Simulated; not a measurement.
Chalcopyrite AgGaS₂ was calculated with PBE0 (plane waves, PAW).

Numerical settings: plane-wave cutoff 460 eV, 6×6×6 k mesh, Fermi–Dirac smearing 0.01 eV, no spin polarisation, scalar-relativistic PAW data made under PBE.

Cell (measured lattice):

AgGaS₂ has the tetragonal space group I-42d (No. 122), the chalcopyrite structure, Pearson symbol tI16. Conventional cell: a = 5.7574 Å, b = 5.7574 Å, c = 10.3040 Å, α = 90.00°, β = 90.00°, γ = 90.00°. Ga on 4b is surrounded by 4 S at 2.300 Å (tetrahedral). Ag on 4a is coordinated by 4 S at 2.528 Å (tetrahedral). S on 8d is coordinated by 2 Ga at 2.300 Å and 2 Ag at 2.528 Å (tetrahedral). (Neighbours: up to the widest gap in distance over summed covalent radii, below 1.35, at either atom; cation-cation and far metal-metal contacts left out.)
(The calculation used a cell of 8 atoms; values per cell refer to that cell.)

Task: Estimate the band gap that the calculation returns.

Result: 
* **band gap**: 2.80 eV (on the SCF k mesh)

Measured, for comparison: band gap 2.73 eV (temperature not stated, not corrected to a static lattice, direct or pseudo-direct at Γ; as tabulated in Ghosh et al. (2024), arXiv:2401.16805).

Note: cell and atoms aren't relaxed at this level (largest force component 0.42 eV/Å, pressure 0.7 GPa).

Spin–orbit coupling is not included.

Computed values are for the static lattice.

The program is a code for electronic structure.
